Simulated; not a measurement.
# SiHO2 (doublet): PBE, r2SCAN, PBE0, B3LYP, wB97M-V, B2PLYP, RPA-PBE over vertical spin and charge gaps, cc-pVTZ, part 2 of 3

Gaussian basis; cc-pVTZ, all electrons in the functionals, frozen cores in the correlation of double hybrids and RPA.

### 14 B3LYP, charge 0, doublet

Contents of in.yaml:

```yaml
crystal:
  periodic: [false, false, false]
  atoms:
    - {symbol: O, position_ang: [0.000000, 0.199858, 1.434628]}
    - {symbol: O, position_ang: [0.000000, 0.406627, -1.385152]}
    - {symbol: Si, position_ang: [0.000000, -0.387106, -0.083158]}
    - {symbol: H, position_ang: [0.000000, 1.159459, 1.531796]}
basis:
  gaussian: {orbitals: cc-pVTZ}
magnetization: {spin_polarized: true, initial_magnetization: 1}
hamiltonian: {xc: {name: B3LYP}}
```

On the command line:

```console
dft run in.yaml --threads 2 --pin off --events-out ev --progress --plain --max-ram 24576MiB --backend cuda --devices 0, --max-vram 18GiB
```

The log of the run (excerpt; [...] marks lines left out):

```text
Functional definition: B3LYP
  name "B3LYP"
  cite "Stephens, Devlin, Chabalowski & Frisch, J. Phys. Chem. 98, 11623 (1994) doi:10.1021/j100096a001"
  cite "Becke, Phys. Rev. A 38, 3098 (1988) doi:10.1103/PhysRevA.38.3098"
  cite "Lee, Yang & Parr, Phys. Rev. B 37, 785 (1988) doi:10.1103/PhysRevB.37.785"
  cite "Vosko, Wilk & Nusair, Can. J. Phys. 58, 1200 (1980) doi:10.1139/p80-159"
[...]
678 factors; their error is unknown
[...]
mean field -11990.53683853 eV, -440.6441013384 hartree, gradient 4.7e-5 eV, S^2 0.754509; 0 other end points of the search recorded, 0 dependent functions left out
reference -11990.53702173 eV, -440.6441080705 hartree; 16, 15 occupied and 92, 93 virtual orbitals, 678 factors
Total energy: -11990.53702173 eV, -440.6441080705 hartree
```

It took 2.4 s on 1 × H100 (card shared with other runs) with 2 threads of AMD EPYC 7R13, shared host; peak host memory 0.78 GiB.

From the report: ⟨S²⟩ of the determinant 0.755 (pure doublet: 0.75).

### 15 B3LYP, charge 0, quartet

in.yaml: that of step 14 with these lines changed.

```diff
@@ -9,3 +9,3 @@
   gaussian: {orbitals: cc-pVTZ}
-magnetization: {spin_polarized: true, initial_magnetization: 1}
+magnetization: {spin_polarized: true, initial_magnetization: 3}
 hamiltonian: {xc: {name: B3LYP}}
```

The command is unchanged.

The log of the run (excerpt; [...] marks lines left out):

```text
Functional definition: B3LYP
  name "B3LYP"
  cite "Stephens, Devlin, Chabalowski & Frisch, J. Phys. Chem. 98, 11623 (1994) doi:10.1021/j100096a001"
  cite "Becke, Phys. Rev. A 38, 3098 (1988) doi:10.1103/PhysRevA.38.3098"
  cite "Lee, Yang & Parr, Phys. Rev. B 37, 785 (1988) doi:10.1103/PhysRevB.37.785"
  cite "Vosko, Wilk & Nusair, Can. J. Phys. 58, 1200 (1980) doi:10.1139/p80-159"
[...]
678 factors; their error is unknown
[...]
mean field -11985.46195964 eV, -440.4576029788 hartree, gradient 1.5e-6 eV, S^2 3.754634; 2 other end points of the search recorded, 0 dependent functions left out
reference -11985.46214355 eV, -440.4576097373 hartree; 17, 14 occupied and 91, 94 virtual orbitals, 678 factors
Total energy: -11985.46214355 eV, -440.4576097373 hartree
```

Run time: 9.5 s. Hardware: 1 × H100 (card shared with other runs) with 2 threads of AMD EPYC 7R13, shared host; peak host memory 0.78 GiB.

From the report: ⟨S²⟩ of the determinant 3.755 (pure quartet: 3.75).

From charge 0, doublet: +117.0 kcal/mol.

### 16 B3LYP, charge 1, singlet

in.yaml: that of step 15 with these lines changed.

```diff
@@ -9,3 +9,4 @@
   gaussian: {orbitals: cc-pVTZ}
-magnetization: {spin_polarized: true, initial_magnetization: 3}
+total_charge: 1
+magnetization: {spin_polarized: true, initial_magnetization: 0}
 hamiltonian: {xc: {name: B3LYP}}
```

On the command line:

```console
dft run in.yaml --threads 1 --pin off --events-out ev --progress --plain --max-ram 4096MiB --backend cpu
```

The log of the run (excerpt; [...] marks lines left out):

```text
Functional definition: B3LYP
  name "B3LYP"
  cite "Stephens, Devlin, Chabalowski & Frisch, J. Phys. Chem. 98, 11623 (1994) doi:10.1021/j100096a001"
  cite "Becke, Phys. Rev. A 38, 3098 (1988) doi:10.1103/PhysRevA.38.3098"
  cite "Lee, Yang & Parr, Phys. Rev. B 37, 785 (1988) doi:10.1103/PhysRevB.37.785"
  cite "Vosko, Wilk & Nusair, Can. J. Phys. 58, 1200 (1980) doi:10.1139/p80-159"
[...]
678 factors; their error is unknown
[...]
mean field -11980.31160149 eV, -440.2683308080 hartree, gradient 2.0e-5 eV, S^2 0.165570; 4 other end points of the search recorded, 0 dependent functions left out
reference -11980.31177645 eV, -440.2683372376 hartree; 15, 15 occupied and 93, 93 virtual orbitals, 678 factors
Total energy: -11980.31177645 eV, -440.2683372376 hartree
```

It took 8 s on 1 thread of AMD EPYC 7R13, shared host; peak memory 0.26 GiB.

From the report: ⟨S²⟩ of the determinant 0.166 (pure singlet: 0.00).

From charge 0, doublet: +235.8 kcal/mol.

### 17 B3LYP, charge 1, triplet

in.yaml: that of step 16 with these lines changed.

```diff
@@ -10,3 +10,3 @@
 total_charge: 1
-magnetization: {spin_polarized: true, initial_magnetization: 0}
+magnetization: {spin_polarized: true, initial_magnetization: 2}
 hamiltonian: {xc: {name: B3LYP}}
```

On the command line:

```console
dft run in.yaml --threads 2 --pin off --events-out ev --progress --plain --max-ram 24576MiB --backend cuda --devices 0, --max-vram 18GiB
```

The log of the run (excerpt; [...] marks lines left out):

```text
Functional definition: B3LYP
  name "B3LYP"
  cite "Stephens, Devlin, Chabalowski & Frisch, J. Phys. Chem. 98, 11623 (1994) doi:10.1021/j100096a001"
  cite "Becke, Phys. Rev. A 38, 3098 (1988) doi:10.1103/PhysRevA.38.3098"
  cite "Lee, Yang & Parr, Phys. Rev. B 37, 785 (1988) doi:10.1103/PhysRevB.37.785"
  cite "Vosko, Wilk & Nusair, Can. J. Phys. 58, 1200 (1980) doi:10.1139/p80-159"
[...]
678 factors; their error is unknown
[...]
mean field -11979.20874993 eV, -440.2278017605 hartree, gradient 7.7e-7 eV, S^2 2.005262; 1 other end points of the search recorded, 0 dependent functions left out
reference -11979.20892431 eV, -440.2278081688 hartree; 16, 14 occupied and 92, 94 virtual orbitals, 678 factors
Total energy: -11979.20892431 eV, -440.2278081688 hartree
```

It took 7.5 s on 1 × H100 (card shared with other runs) with 2 threads of AMD EPYC 7R13, shared host; peak host memory 0.79 GiB.

From the report: ⟨S²⟩ of the determinant 2.005 (pure triplet: 2.00).

From charge 0, doublet: +261.2 kcal/mol.

### 18 wB97M-V, charge 0, doublet

in.yaml: that of step 17 with these lines changed.

```diff
@@ -9,4 +9,4 @@
   gaussian: {orbitals: cc-pVTZ}
-total_charge: 1
-magnetization: {spin_polarized: true, initial_magnetization: 2}
-hamiltonian: {xc: {name: B3LYP}}
+magnetization: {spin_polarized: true, initial_magnetization: 1}
+hamiltonian: {xc: {name: wB97M-V}}
+output: {forces: true, orbitals: {seedname: orbitals}}
```

Same command.

The log of the run:

```text
Functional definition: wB97M-V
  name "wB97M-V"
  cite "Mardirossian & Head-Gordon, J. Chem. Phys. 144, 214110 (2016) doi:10.1063/1.4952647"
  cite "Becke, J. Chem. Phys. 107, 8554 (1997) doi:10.1063/1.475007"
  cite "Vydrov & Van Voorhis, J. Chem. Phys. 133, 244103 (2010) doi:10.1063/1.3521275"
  # Of w^i u^j: cxij and so on, Table III.
  parameter omega = 0.3/bohr
  parameter cx = 0.15
  parameter cx01 = 1.007
  parameter cx10 = 0.259
  parameter css00 = 0.443
  parameter css04 = -1.437
  parameter css10 = -4.535
  parameter css20 = -3.390
  parameter css43 = 4.278
  parameter cos00 = 1.000
  parameter cos10 = 1.358
  parameter cos20 = 2.924
  parameter cos21 = -8.812
  parameter cos60 = -1.390
  parameter cos61 = 9.142
  parameter b = 6.0
  parameter c = 0.01
  gx(w, u) = 1 - cx + cx01*u + cx10*w
  gss(w, u) = css00 + css04*u^4 + css10*w + css20*w^2 + css43*w^4*u^3
  gos(w, u) = cos00 + cos10*w + (cos20 + cos21*u)*w^2 + (cos60 + cos61*u)*w^6
  exchange = spin_sum(e_x_unif_sr(omega)*gx(b97_w, b97_u_x)) + cx*exact_x_sr(omega) + exact_x_lr(omega)
  correlation = spin_sum(e_c_pw_mod_same_spin*gss(b97_w, b97_u_same))
      + integral(e_c_pw_mod_opposite_spin*gos(b97_w_opposite, b97_u_opposite)) + vv10(b, c)
678 factors; their error is unknown
127 factors; integrals over basis functions are off by at most 3.0e-5 eV
mean field evaluation 1: about -11979.7131 eV, gradient 5.0e1 eV
mean field evaluation 2: about -11966.0988 eV, gradient 7.8e1 eV
mean field evaluation 4: about -11988.3075 eV, gradient 3.9e0 eV
mean field evaluation 8: about -11988.3729 eV, gradient 1.4e-1 eV
mean field evaluation 16: about -11988.3734 eV, gradient 5.6e-4 eV
mean field -11988.37341181 eV, -440.5645968727 hartree, gradient 6.9e-5 eV, S^2 0.753852; 0 other end points of the search recorded, 0 dependent functions left out
the calculation of the forces begins
reference -11988.37344465 eV, -440.5645980795 hartree; 16, 15 occupied and 92, 93 virtual orbitals, 678 factors
Total energy: -11988.37344465 eV, -440.5645980795 hartree
Atom 0 at     0.000000     0.199858     1.434628 Å, force     0.000000     0.129602     0.362908 eV/Å
Atom 1 at     0.000000     0.406627    -1.385152 Å, force     0.000000     0.235505    -0.367326 eV/Å
Atom 2 at     0.000000    -0.387106    -0.083158 Å, force    -0.000000    -0.381919     0.007146 eV/Å
Atom 3 at     0.000000     1.159459     1.531796 Å, force    -0.000000     0.016813    -0.002727 eV/Å
Dipole moment:     0.000000    -0.029674     0.571998 e Å
```

Wall time 4.4 s (1 × H100 (card shared with other runs) with 2 threads of AMD EPYC 7R13, shared host); peak host memory 0.84 GiB.

From the report: ⟨S²⟩ of the determinant 0.754 (pure doublet: 0.75).

### 19 wB97M-V, charge 0, quartet

in.yaml: that of step 18 with these lines changed.

```diff
@@ -9,4 +9,4 @@
   gaussian: {orbitals: cc-pVTZ}
-magnetization: {spin_polarized: true, initial_magnetization: 1}
+magnetization: {spin_polarized: true, initial_magnetization: 3}
 hamiltonian: {xc: {name: wB97M-V}}
-output: {forces: true, orbitals: {seedname: orbitals}}
+output: {orbitals: {seedname: orbitals}}
```

Launched as before.

The log of the run (excerpt; [...] marks lines left out):

```text
Functional definition: wB97M-V
  name "wB97M-V"
  cite "Mardirossian & Head-Gordon, J. Chem. Phys. 144, 214110 (2016) doi:10.1063/1.4952647"
  cite "Becke, J. Chem. Phys. 107, 8554 (1997) doi:10.1063/1.475007"
  cite "Vydrov & Van Voorhis, J. Chem. Phys. 133, 244103 (2010) doi:10.1063/1.3521275"
  # Of w^i u^j: cxij and so on, Table III.
[...]
  gx(w, u) = 1 - cx + cx01*u + cx10*w
[...]
      + integral(e_c_pw_mod_opposite_spin*gos(b97_w_opposite, b97_u_opposite)) + vv10(b, c)
678 factors; their error is unknown
127 factors; integrals over basis functions are off by at most 3.0e-5 eV
[...]
mean field -11983.10999199 eV, -440.3711697619 hartree, gradient 4.0e-6 eV, S^2 3.753485; 2 other end points of the search recorded, 0 dependent functions left out
reference -11983.11002414 eV, -440.3711709434 hartree; 17, 14 occupied and 91, 94 virtual orbitals, 678 factors
Total energy: -11983.11002414 eV, -440.3711709434 hartree
```

Run time: 9 s. Hardware: 1 × H100 (card shared with other runs) with 2 threads of AMD EPYC 7R13, shared host; peak host memory 0.86 GiB.

From the report: ⟨S²⟩ of the determinant 3.753 (pure quartet: 3.75).

From charge 0, doublet: +121.4 kcal/mol.

### 20 wB97M-V, charge 1, singlet

in.yaml: that of step 19 with these lines changed.

```diff
@@ -9,4 +9,5 @@
   gaussian: {orbitals: cc-pVTZ}
-magnetization: {spin_polarized: true, initial_magnetization: 3}
+total_charge: 1
+magnetization: {spin_polarized: true, initial_magnetization: 0}
 hamiltonian: {xc: {name: wB97M-V}}
-output: {orbitals: {seedname: orbitals}}
+output: {forces: true, orbitals: {seedname: orbitals}}
```

On the command line:

```console
dft run in.yaml --threads 1 --pin off --events-out ev --progress --plain --max-ram 4096MiB --backend cpu
```

The log of the run (excerpt; [...] marks lines left out):

```text
Functional definition: wB97M-V
  name "wB97M-V"
  cite "Mardirossian & Head-Gordon, J. Chem. Phys. 144, 214110 (2016) doi:10.1063/1.4952647"
  cite "Becke, J. Chem. Phys. 107, 8554 (1997) doi:10.1063/1.475007"
  cite "Vydrov & Van Voorhis, J. Chem. Phys. 133, 244103 (2010) doi:10.1063/1.3521275"
  # Of w^i u^j: cxij and so on, Table III.
[...]
  gx(w, u) = 1 - cx + cx01*u + cx10*w
[...]
Total energy: -11978.29000746 eV, -440.1940385974 hartree
Atom 0 at     0.000000     0.199858     1.434628 Å, force    -0.000000    -2.400438    -1.172674 eV/Å
Atom 1 at     0.000000     0.406627    -1.385152 Å, force    -0.000000    -1.381886    -0.210932 eV/Å
Atom 2 at     0.000000    -0.387106    -0.083158 Å, force     0.000000     3.240953     1.457392 eV/Å
Atom 3 at     0.000000     1.159459     1.531796 Å, force    -0.000000     0.541371    -0.073786 eV/Å
Dipole moment:     0.000000    -0.403327     0.440866 e Å
```

Wall time 20 s (1 thread of AMD EPYC 7R13, shared host); peak memory 0.38 GiB.

From the report: ⟨S²⟩ of the determinant 0.000 (pure singlet: 0.00).

From charge 0, doublet: +232.5 kcal/mol.

### 21 wB97M-V, charge 1, triplet

in.yaml: that of step 20 with these lines changed.

```diff
@@ -10,3 +10,3 @@
 total_charge: 1
-magnetization: {spin_polarized: true, initial_magnetization: 0}
+magnetization: {spin_polarized: true, initial_magnetization: 2}
 hamiltonian: {xc: {name: wB97M-V}}
```

On the command line:

```console
dft run in.yaml --threads 2 --pin off --events-out ev --progress --plain --max-ram 24576MiB --backend cuda --devices 0, --max-vram 18GiB
```

The log of the run:

```text
Functional definition: wB97M-V
  name "wB97M-V"
  cite "Mardirossian & Head-Gordon, J. Chem. Phys. 144, 214110 (2016) doi:10.1063/1.4952647"
  cite "Becke, J. Chem. Phys. 107, 8554 (1997) doi:10.1063/1.475007"
  cite "Vydrov & Van Voorhis, J. Chem. Phys. 133, 244103 (2010) doi:10.1063/1.3521275"
  # Of w^i u^j: cxij and so on, Table III.
  parameter omega = 0.3/bohr
  parameter cx = 0.15
  parameter cx01 = 1.007
  parameter cx10 = 0.259
  parameter css00 = 0.443
  parameter css04 = -1.437
  parameter css10 = -4.535
  parameter css20 = -3.390
  parameter css43 = 4.278
  parameter cos00 = 1.000
  parameter cos10 = 1.358
  parameter cos20 = 2.924
  parameter cos21 = -8.812
  parameter cos60 = -1.390
  parameter cos61 = 9.142
  parameter b = 6.0
  parameter c = 0.01
  gx(w, u) = 1 - cx + cx01*u + cx10*w
  gss(w, u) = css00 + css04*u^4 + css10*w + css20*w^2 + css43*w^4*u^3
  gos(w, u) = cos00 + cos10*w + (cos20 + cos21*u)*w^2 + (cos60 + cos61*u)*w^6
  exchange = spin_sum(e_x_unif_sr(omega)*gx(b97_w, b97_u_x)) + cx*exact_x_sr(omega) + exact_x_lr(omega)
  correlation = spin_sum(e_c_pw_mod_same_spin*gss(b97_w, b97_u_same))
      + integral(e_c_pw_mod_opposite_spin*gos(b97_w_opposite, b97_u_opposite)) + vv10(b, c)
678 factors; their error is unknown
127 factors; integrals over basis functions are off by at most 3.0e-5 eV
mean field evaluation 1: about -11965.3501 eV, gradient 6.1e1 eV
mean field evaluation 2: about -11957.8771 eV, gradient 7.5e1 eV
mean field evaluation 4: about -11977.0415 eV, gradient 4.5e0 eV
mean field evaluation 8: about -11977.1366 eV, gradient 1.5e-1 eV
mean field evaluation 16: about -11977.1424 eV, gradient 4.8e-3 eV
mean field evaluation 32: about -11977.0039 eV, gradient 4.8e0 eV
mean field -11977.14235496 eV, -440.1518631463 hartree, gradient 1.1e-6 eV, S^2 2.004458; 1 other end points of the search recorded, 0 dependent functions left out
the calculation of the forces begins
reference -11977.14238668 eV, -440.1518643118 hartree; 16, 14 occupied and 92, 94 virtual orbitals, 678 factors
Total energy: -11977.14238668 eV, -440.1518643118 hartree
Atom 0 at     0.000000     0.199858     1.434628 Å, force     0.000000    -0.339433    -1.928158 eV/Å
Atom 1 at     0.000000     0.406627    -1.385152 Å, force     0.000000     3.421576    -4.773236 eV/Å
Atom 2 at     0.000000    -0.387106    -0.083158 Å, force    -0.000000    -3.592150     6.200920 eV/Å
Atom 3 at     0.000000     1.159459     1.531796 Å, force    -0.000000     0.510007     0.500474 eV/Å
Dipole moment:     0.000000    -0.065468     0.008636 e Å
```

Run time: 15 s. Hardware: 1 × H100 (card shared with other runs) with 2 threads of AMD EPYC 7R13, shared host; peak host memory 0.85 GiB.

From the report: ⟨S²⟩ of the determinant 2.004 (pure triplet: 2.00).

From charge 0, doublet: +259.0 kcal/mol.

### 22 B2PLYP, charge 0, doublet

in.yaml: that of step 21 with these lines changed.

```diff
@@ -9,5 +9,4 @@
   gaussian: {orbitals: cc-pVTZ}
-total_charge: 1
-magnetization: {spin_polarized: true, initial_magnetization: 2}
-hamiltonian: {xc: {name: wB97M-V}}
-output: {forces: true, orbitals: {seedname: orbitals}}
+magnetization: {spin_polarized: true, initial_magnetization: 1}
+hamiltonian: {xc: {name: B2PLYP}}
+correlation: {electrons: outside_noble_gas}
```

The command is unchanged.

The log of the run (excerpt; [...] marks lines left out):

```text
Functional definition: B2PLYP
  name "B2PLYP"
  cite "Grimme, J. Chem. Phys. 124, 034108 (2006) doi:10.1063/1.2148954"
  cite "Becke, Phys. Rev. A 38, 3098 (1988) doi:10.1103/PhysRevA.38.3098"
  cite "Lee, Yang & Parr, Phys. Rev. B 37, 785 (1988) doi:10.1103/PhysRevB.37.785"
[...]
652 factors; integrals over basis functions are off by at most 1.2e-3 eV
[...]
mean field -11979.18082970 eV, -440.2267757112 hartree, gradient 7.4e-6 eV, S^2 0.759407; 2 other end points of the search recorded, 0 dependent functions left out
7 core orbitals not correlated: weight in the atoms' cores, before any rotation towards them, 1.000 or more for the frozen orbitals, at most 0.000 for the correlated occupied ones
reference -11979.18094359 eV, -440.2267798963 hartree; 9, 8 occupied and 92, 93 virtual orbitals, 652 factors
second order -19.20909492 eV of doubles, -0.00000000 eV of singles
Total energy: -11984.36739922 eV, -440.4173786252 hartree
```

It took 3 s on 1 × H100 (card shared with other runs) with 2 threads of AMD EPYC 7R13, shared host; peak host memory 0.77 GiB.

From the report: ⟨S²⟩ of the determinant 0.759 (pure doublet: 0.75).

### 23 B2PLYP, charge 0, quartet

in.yaml: that of step 22 with these lines changed.

```diff
@@ -9,3 +9,3 @@
   gaussian: {orbitals: cc-pVTZ}
-magnetization: {spin_polarized: true, initial_magnetization: 1}
+magnetization: {spin_polarized: true, initial_magnetization: 3}
 hamiltonian: {xc: {name: B2PLYP}}
```

Same command.

The log of the run (excerpt; [...] marks lines left out):

```text
Functional definition: B2PLYP
  name "B2PLYP"
  cite "Grimme, J. Chem. Phys. 124, 034108 (2006) doi:10.1063/1.2148954"
  cite "Becke, Phys. Rev. A 38, 3098 (1988) doi:10.1103/PhysRevA.38.3098"
  cite "Lee, Yang & Parr, Phys. Rev. B 37, 785 (1988) doi:10.1103/PhysRevB.37.785"
[...]
652 factors; integrals over basis functions are off by at most 1.2e-3 eV
[...]
mean field -11974.81059489 eV, -440.0661725439 hartree, gradient 1.4e-6 eV, S^2 3.756574; 3 other end points of the search recorded, 0 dependent functions left out
7 core orbitals not correlated: weight in the atoms' cores, before any rotation towards them, 1.000 or more for the frozen orbitals, at most 0.000 for the correlated occupied ones
reference -11974.81071092 eV, -440.0661768082 hartree; 10, 7 occupied and 91, 94 virtual orbitals, 652 factors
second order -16.11023994 eV of doubles, -0.00000000 eV of singles
Total energy: -11979.16047571 eV, -440.2260277156 hartree
```

Wall time 8.5 s (1 × H100 (card shared with other runs) with 2 threads of AMD EPYC 7R13, shared host); peak host memory 0.77 GiB.

From the report: ⟨S²⟩ of the determinant 3.757 (pure quartet: 3.75).

From charge 0, doublet: +120.1 kcal/mol.

### 24 B2PLYP, charge 1, singlet

in.yaml: that of step 23 with these lines changed.

```diff
@@ -9,3 +9,4 @@
   gaussian: {orbitals: cc-pVTZ}
-magnetization: {spin_polarized: true, initial_magnetization: 3}
+total_charge: 1
+magnetization: {spin_polarized: true, initial_magnetization: 0}
 hamiltonian: {xc: {name: B2PLYP}}
```

On the command line:

```console
dft run in.yaml --threads 1 --pin off --events-out ev --progress --plain --max-ram 4096MiB --backend cpu
```

The log of the run (excerpt; [...] marks lines left out):

```text
Functional definition: B2PLYP
  name "B2PLYP"
  cite "Grimme, J. Chem. Phys. 124, 034108 (2006) doi:10.1063/1.2148954"
  cite "Becke, Phys. Rev. A 38, 3098 (1988) doi:10.1103/PhysRevA.38.3098"
  cite "Lee, Yang & Parr, Phys. Rev. B 37, 785 (1988) doi:10.1103/PhysRevB.37.785"
[...]
652 factors; integrals over basis functions are off by at most 1.2e-3 eV
[...]
mean field -11969.25179388 eV, -439.8618903750 hartree, gradient 4.3e-6 eV, S^2 0.615139; 7 other end points of the search recorded, 0 dependent functions left out
7 core orbitals not correlated: weight in the atoms' cores, before any rotation towards them, 1.000 or more for the frozen orbitals, at most 0.000 for the correlated occupied ones
reference -11969.25190373 eV, -439.8618944117 hartree; 8, 8 occupied and 93, 93 virtual orbitals, 652 factors
second order -17.49557400 eV of doubles, -0.00000000 eV of singles
Total energy: -11973.97570871 eV, -440.0354910428 hartree
```

It took 14 s on 1 thread of AMD EPYC 7R13, shared host; peak memory 0.28 GiB.

From the report: ⟨S²⟩ of the determinant 0.615 (pure singlet: 0.00). The determinant is far from a pure spin state, so its energy mixes those of several spin states (harmless only where they are near-degenerate, as at dissociation).

From charge 0, doublet: +239.6 kcal/mol.

### 25 B2PLYP, charge 1, triplet

in.yaml: that of step 24 with these lines changed.

```diff
@@ -10,3 +10,3 @@
 total_charge: 1
-magnetization: {spin_polarized: true, initial_magnetization: 0}
+magnetization: {spin_polarized: true, initial_magnetization: 2}
 hamiltonian: {xc: {name: B2PLYP}}
```

On the command line:

```console
dft run in.yaml --threads 2 --pin off --events-out ev --progress --plain --max-ram 24576MiB --backend cuda --devices 0, --max-vram 18GiB
```

The log of the run (excerpt; [...] marks lines left out):

```text
Functional definition: B2PLYP
  name "B2PLYP"
  cite "Grimme, J. Chem. Phys. 124, 034108 (2006) doi:10.1063/1.2148954"
  cite "Becke, Phys. Rev. A 38, 3098 (1988) doi:10.1103/PhysRevA.38.3098"
  cite "Lee, Yang & Parr, Phys. Rev. B 37, 785 (1988) doi:10.1103/PhysRevB.37.785"
[...]
652 factors; integrals over basis functions are off by at most 1.2e-3 eV
[...]
mean field -11968.64064968 eV, -439.8394312398 hartree, gradient 7.1e-6 eV, S^2 2.006744; 3 other end points of the search recorded, 0 dependent functions left out
7 core orbitals not correlated: weight in the atoms' cores, before any rotation towards them, 1.000 or more for the frozen orbitals, at most 0.000 for the correlated occupied ones
reference -11968.64075989 eV, -439.8394352900 hartree; 9, 7 occupied and 92, 94 virtual orbitals, 652 factors
second order -16.24601245 eV of doubles, -0.00000000 eV of singles
Total energy: -11973.02718326 eV, -440.0006333754 hartree
```

It took 15 s on 1 × H100 (card shared with other runs) with 2 threads of AMD EPYC 7R13, shared host; peak host memory 0.77 GiB.

From the report: ⟨S²⟩ of the determinant 2.007 (pure triplet: 2.00).

From charge 0, doublet: +261.5 kcal/mol.

[end of part 2 of 3]
